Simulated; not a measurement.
Q: AlNi (CsCl type, Pm-3m) is relaxed with PBE in a plane-wave PAW code. What lattice parameters of the conventional cell result?

A: a = 2.893 Å.

Measured, for comparison: a (Å) 2.882 [static lattice; 0 K; as given in H. Levämäki, M. P. J. Punkkinen, K. Kokko et al., Physical Review B (2014), arXiv:1402.3671] against 2.893. The calculation is for a static lattice.

The cell was relaxed with PBE under the symmetry of its start. The run is not spin-polarised.

Potentials: the earlier of the program's two PAW sets.
